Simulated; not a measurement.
**AlSiH (triplet): one geometry, many settings at scale of all distances = 2.373**

What do other methods and options give for AlSiH (triplet) at this geometry, and how long do they take?

The runs use an electronic-structure code, Gaussian basis; the settings change from run to run.

16 further runs of the same task are left out: 15 that didn't finish, 1 set aside as unsound or not needed.

## 1. The system

The geometry derives from a PBE0/def2-TZVP stationary point (not a proven minimum). All distances are scaled together.

3 atoms, charge 0, spin multiplicity 3.

Atoms are counted from 1 here; the program's logs count them from 0.

No contacts short enough for the rule that draws bonds.

## 2. BCCD on ROHF/6-31G

in.yaml

```yaml
crystal:
  periodic: [false, false, false]
  atoms:
    - {symbol: Si, position_ang: [0.000000, -0.085336, 2.765523]}
    - {symbol: Al, position_ang: [0.000000, -0.027985, -2.906638]}
    - {symbol: H, position_ang: [0.000000, 3.126956, 0.748518]}
basis:
  gaussian: {orbitals: 6-31G, fitting: {mean_field: def2-universal-jkfit}}
magnetization: {spin_polarized: false, initial_magnetization: 2}
correlation: {method: bccd, electrons: valence}
accuracy: high
```

Started as:

```sh
$ dft run in.yaml --threads 1 --pin off --events-out ev --progress --plain --max-ram 2393MiB
```

Output, shortened:

```text
Functional definition: HF
  name "HF"
  cite "Fock, Z. Phys. 61, 126 (1930) doi:10.1007/BF01340294"
  parent pbe
[...]
274 factors; integrals over basis functions are off by at most 1.9e-1 eV
[...]
mean field -14452.58888288 eV, -531.1228451292 hartree, gradient 9.5e-9 eV, S^2 2.000000; 33 other end points of the search recorded, 0 dependent functions left out
[...]
determinant -14452.58888288 eV, -531.1228451292 hartree, with singles and doubles -14454.47900203 eV, -531.1923057267 hartree
determinant -14452.58600753 eV, -531.1227394621 hartree, with singles and doubles -14454.50762661 eV, -531.1933576606 hartree
determinant -14452.58455739 eV, -531.1226861705 hartree, with singles and doubles -14454.47996995 eV, -531.1923412971 hartree
determinant -14452.56904902 eV, -531.1221162483 hartree, with singles and doubles -14454.45257261 eV, -531.1913344636 hartree
determinant -14452.56164259 eV, -531.1218440669 hartree, with singles and doubles -14454.48932186 eV, -531.1926849736 hartree
determinant -14452.55153591 eV, -531.1214726533 hartree, with singles and doubles -14454.46494458 eV, -531.1917891253 hartree
determinant -14452.54413526 eV, -531.1212006845 hartree, with singles and doubles -14454.45392086 eV, -531.1913840108 hartree
determinant -14452.53695394 eV, -531.1209367758 hartree, with singles and doubles -14454.42481744 eV, -531.1903144798 hartree
[...]
determinant -14452.58455739 eV, -531.1226861705 hartree, with no singles and doubles
determinant -14452.56904902 eV, -531.1221162483 hartree, with no singles and doubles
determinant -14452.56164259 eV, -531.1218440669 hartree, with no singles and doubles
determinant -14452.55153591 eV, -531.1214726533 hartree, with no singles and doubles
determinant -14452.54413526 eV, -531.1212006845 hartree, with singles and doubles -14454.47085619 eV, -531.1920063729 hartree
determinant -14451.52860569 eV, -531.0838806613 hartree, with singles and doubles -14455.57810263 eV, -531.2326969287 hartree
determinant -14450.97958704 eV, -531.0637045981 hartree, with singles and doubles -14455.61693495 eV, -531.2341239902 hartree
determinant -14450.26052370 eV, -531.0372795075 hartree, with singles and doubles -14454.83653983 eV, -531.2054449986 hartree
determinant -14450.26052370 eV, -531.0372795075 hartree, with singles and doubles -14455.61915539 eV, -531.2342055899 hartree
the reference fills the natural orbitals of an unrestricted determinant, so it is not stationary
unrestricted determinant -14454.21383826 eV, -531.1825611379 hartree, S^2 2.9874
10 core orbitals not correlated: weight in the atoms' cores, before any rotation towards them, 1.000 or more for the frozen orbitals, at most 0.000 for the correlated occupied ones
reference -14450.26052370 eV, -531.0372795075 hartree; 5, 3 occupied and 13, 15 virtual orbitals, 274 factors
second order -3.32915362 eV of doubles, -0.69583693 eV of singles
cycle   1  -5.52039305 eV  change   -1.6e-1 eV  update   4.6e-2
[...]
cycle 114  -5.38522887 eV  change  -1.4e-10 eV  update  3.0e-10
WARN: these amplitudes may be one of several solutions (largest doubles amplitude 0.12, level shift 8.29 eV)
Total energy: -14455.64575257 eV, -531.2351830184 hartree
```

It took 18 s on 1 thread of Intel Xeon Platinum 8488C, shared host.

From the report: correlation -5.3852 eV; largest double amplitude 0.12. The report flags that the cluster equations may have other roots.

## 3. NEVPT4(SD)(2,5)/STO-3G

in.yaml

```yaml
crystal:
  periodic: [false, false, false]
  atoms:
    - {symbol: Si, position_ang: [0.000000, -0.085336, 2.765523]}
    - {symbol: Al, position_ang: [0.000000, -0.027985, -2.906638]}
    - {symbol: H, position_ang: [0.000000, 3.126956, 0.748518]}
basis:
  gaussian: {orbitals: STO-3G, point_charges: [{charge: 1.00, position_ang: [4.383, 0.960, -0.347]}]}
magnetization: {spin_polarized: false, initial_magnetization: 2}
hamiltonian: {pseudopotentials: {relativity: scalar}}
correlation: {method: fic_nevpt4_sd, electrons: outside_noble_gas, active_space: {window: {electrons: 2, orbitals: 5}}}
```

Same command.

Output, shortened:

```text
Functional definition: HF
  name "HF"
  cite "Fock, Z. Phys. 61, 126 (1930) doi:10.1007/BF01340294"
  parent pbe
[...]
188 factors; integrals over basis functions are off by at most 1.4e-5 eV
[...]
mean field -14300.06725520 eV, -525.5177786950 hartree, gradient 2.4e-6 eV, S^2 2.000000; 23 other end points of the search recorded, 0 dependent functions left out
reference -14300.06725520 eV, -525.5177786950 hartree; 15, 13 occupied and 4, 6 virtual orbitals, 188 factors
state -14300.06725520 eV, -525.5177786950 hartree
state -14300.06725520 eV, -525.5177786950 hartree; corrected -14301.29929872 eV, -525.5630554591 hartree
state -14298.43667350 eV, -525.4578559226 hartree
state -14298.43667350 eV, -525.4578559226 hartree; corrected -14302.17920640 eV, -525.5953914698 hartree
state -14300.06725520 eV, -525.5177786950 hartree; corrected -14301.29929872 eV, -525.5630554591 hartree
WARN: 3 active orbitals are nearly empty or full. The corrections depend on them more than the energy does, and are more stable in an active space without them
Total energy: -14301.29929872 eV, -525.5630554591 hartree
Relativity: scalar
```

Run time: 1.3 s. Hardware: 1 thread of Intel Xeon Platinum 8488C, shared host.

From the report: 25 determinants; active occupations 1.00, 1.00, 0.00, 0.00, 0.00. 

## 4. CCSD(T) on ROHF/6-31G

in.yaml

```yaml
crystal:
  periodic: [false, false, false]
  atoms:
    - {symbol: Si, position_ang: [0.000000, -0.085336, 2.765523]}
    - {symbol: Al, position_ang: [0.000000, -0.027985, -2.906638]}
    - {symbol: H, position_ang: [0.000000, 3.126956, 0.748518]}
basis:
  gaussian: {orbitals: 6-31G}
magnetization: {spin_polarized: false, initial_magnetization: 2}
correlation: {method: ccsd_t, electrons: outside_noble_gas}
scf: {lower_state_search: off}
```

The command is unchanged.

Output, shortened:

```text
Functional definition: HF
  name "HF"
  cite "Fock, Z. Phys. 61, 126 (1930) doi:10.1007/BF01340294"
  parent pbe
[...]
312 factors; integrals over basis functions are off by at most 2.6e-4 eV
[...]
mean field -14451.52647095 eV, -531.0838022109 hartree, gradient 2.6e-6 eV, S^2 2.000000; 0 other end points of the search recorded, 0 dependent functions left out
10 core orbitals not correlated: weight in the atoms' cores, before any rotation towards them, 1.000 or more for the frozen orbitals, at most 0.000 for the correlated occupied ones
reference -14451.52647095 eV, -531.0838022109 hartree; 5, 3 occupied and 13, 15 virtual orbitals, 312 factors
second order -2.16462742 eV of doubles, -0.00354585 eV of singles
cycle   1  -2.30298697 eV  change   -7.5e-1 eV  update   1.7e-1
[...]
cycle  78  -4.05140676 eV  change   -8.7e-7 eV  update   5.1e-6
perturbative correction -0.26851775 eV, -0.0098678454 hartree
WARN: these amplitudes may be one of several solutions (largest doubles amplitude 0.94, level shift 3.29 eV)
Total energy: -14455.84639546 eV, -531.2425565086 hartree
Checks for a lower state left out: stability, starts, cluster_reference, orbital_swaps, neighbouring_geometries, increment
```

It took 1.5 s on 1 thread of Intel Xeon Platinum 8488C, shared host.

From the report: correlation -4.3199 eV; T1 0.186; largest double amplitude 0.94. The report flags that the cluster equations may have other roots.

## 5. MRCISD+Q(relaxed)(2,4)/6-31G

Edit in.yaml of step 4 so:

```diff
@@ -9,3 +9,2 @@
 magnetization: {spin_polarized: false, initial_magnetization: 2}
-correlation: {method: ccsd_t, electrons: outside_noble_gas}
-scf: {lower_state_search: off}
+correlation: {method: fic_mrcisd_q_relaxed, electrons: outside_noble_gas, active_space: {window: {electrons: 2, orbitals: 4}}}
```

The command is unchanged.

Output, shortened:

```text
Functional definition: HF
  name "HF"
  cite "Fock, Z. Phys. 61, 126 (1930) doi:10.1007/BF01340294"
  parent pbe
[...]
312 factors; integrals over basis functions are off by at most 2.6e-4 eV
[...]
mean field -14452.58891155 eV, -531.1228461829 hartree, gradient 2.1e-6 eV, S^2 2.000000; 22 other end points of the search recorded, 0 dependent functions left out
reference -14452.58891155 eV, -531.1228461829 hartree; 15, 13 occupied and 13, 15 virtual orbitals, 312 factors
state -14452.58893031 eV, -531.1228468721 hartree
contracted CI cycle   1: correlation -0.00000000 eV, -0.0000000000 hartree, residual 6.05e0 eV
contracted CI cycle   2: correlation -1.65621550 eV, -0.0608647968 hartree, residual 1.23e0 eV
contracted CI cycle   3: correlation -1.72644284 eV, -0.0634456040 hartree, residual 3.89e-1 eV
contracted CI cycle   4: correlation -1.73640611 eV, -0.0638117475 hartree, residual 2.47e-1 eV
[...]
contracted CI cycle  19: correlation -3.33417844 eV, -0.1225287977 hartree, residual 2.68e-4 eV
contracted CI cycle  20: correlation -3.33417845 eV, -0.1225287979 hartree, residual 1.67e-4 eV
contracted CI cycle  21: correlation -3.33417845 eV, -0.1225287980 hartree, residual 1.27e-4 eV
contracted CI cycle  22: correlation -3.33417845 eV, -0.1225287980 hartree, residual 8.98e-5 eV
contracted CI cycle  23: correlation -3.33417845 eV, -0.1225287980 hartree, residual 4.88e-5 eV
state -14451.56362478 eV, -531.0851675891 hartree; corrected -14457.09543044 eV, -531.2884576974 hartree
state -14451.56362478 eV, -531.0851675891 hartree; corrected -14457.09543044 eV, -531.2884576974 hartree
the orbitals are reached from a further start. From the first start the search ends at -14452.58893031 eV, -531.1228468721 hartree
WARN: the results are in doubt because another end's mean lies 1.025 eV lower, and its corrected mean 2.456 eV higher
Total energy: -14457.09543044 eV, -531.2884576974 hartree
In doubt: another end's mean lies 1.025 eV lower, and its corrected mean 2.456 eV higher
```

Run time: 13 s. Hardware: 1 thread of Intel Xeon Platinum 8488C, shared host.

From the report: 8 determinants; active occupations 1.00, 1.00, 0.00, 0.00. The program marks this result as in doubt; its last lines say why.

[end of part 1 of 2]
